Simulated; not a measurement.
# MgS, first-principles data

MgS:
```
MgS
1.0
    0.00000     2.59100     2.59100
    2.59100     0.00000     2.59100
    2.59100     2.59100     0.00000
Mg S
1 1
Direct
  0.00000   0.00000   0.00000
  0.50000   0.50000   0.50000
```

Space group Fm-3m (No. 225), rock salt; conventional cell a = b = c = 5.1820 Å, α = β = γ = 90.00°.

Method: DFT-PBEsol with PAW potentials. Geometry: relaxed at this level of theory. Other levels are named where they apply.

**Cell and energy**

```yaml
volume_per_atom: 17.39 Å³
density: 2.69 g/cm³
Formation energy from the elements (no fitted shifts): -1488 meV/atom
```

**Electronic structure**

```yaml
band_gap: 2.73 eV (indirect)
valence_band_maximum: at Γ
conduction_band_minimum: at X (3 equivalent valleys)
smallest_direct_gap_on_the_standard_path: 3.69 eV
electron_effective_mass: 0.29, 0.29, 0.53 mₑ (principal values)
Hole effective mass, band 1 of 3 at the edge: 0.92 along [100], 9.0 along [110], 2.3 along [111] (mₑ)
Hole effective mass, band 2 of 3 at the edge: 0.92 along [100], 0.92 along [110], 2.3 along [111] (mₑ)
Hole effective mass, band 3 of 3 at the edge: 0.25 along [100], 0.20 along [110], 0.19 along [111] (mₑ)
HSE06 gap on the PBEsol cell: 3.83 eV
```

**Mechanics**

```yaml
Bulk modulus (Birch–Murnaghan fit): 78.1 GPa
Pressure derivative B′: 4.1
Elastic constants (relaxed ions, GPa): C11 = 153, C12 = 40.9, C44 = 54.2
mechanical_stability: stable (all eigenvalues of C positive)
hill_bulk_and_shear_moduli: 78.1 and 54.8 GPa
Young's modulus: 133 GPa
Poisson's ratio: 0.22
debye_temperature_from_the_elastic_constants: 574 K
```

**Dielectric response**

```yaml
Electronic dielectric constant ε∞ (DFPT): 5.53
Static dielectric constant ε0 (ions relaxed, cell fixed): 14.8
Born charges (a third of the trace): Mg +2.31, S -2.31 e
```

**Phonons**

```yaml
Highest zone-centre frequency (without LO–TO term): 243 cm⁻¹
zone_centre_stability: no imaginary mode at Γ
dynamical_stability_on_the_path: stable (no imaginary branch)
zero_point_energy: 41.7 meV/atom
Vibrational entropy at 300 K: 25.6 J/(K·mol of atoms)
```

Measured values beside these (the calculation is for a static lattice, so differences also hold thermal and zero-point effects unless the basis says static lattice):

```tsv
quantity	measured	PBEsol	basis and source
a (Å)	5.188	5.182	static lattice; 0 K; corrected for zero-point motion; as given in Tamar Goldzak, Xiao Wang, Hong-Zhou Ye et al., The Journal of Chemical Physics (2022), arXiv:2208.04865
B₀ (GPa)	81.0	78.1	static lattice; 0 K; corrected for zero-point motion; as given in Tamar Goldzak, Xiao Wang, Hong-Zhou Ye et al., The Journal of Chemical Physics (2022), arXiv:2208.04865
ω_TO (cm⁻¹)	240	243	temperature not stated; as given in Artem Chmeruk, Maribel Núñez-Valdez, Applied Physics A (2023), arXiv:2212.11645
ΔH_f (eV/atom)	-1.79	-1.49	room temperature; 298 K; as given in Yubo Zhang, Daniil A. Kitchaev, Julia Yang et al., npj Computational Materials (2018), doi:10.1038/s41524-018-0065-z
```

Symmetry was held in the PBEsol relaxation. The references are the lowest solids computed at this level, not always the standard phases.

Potentials: the later of the program's two PAW sets.
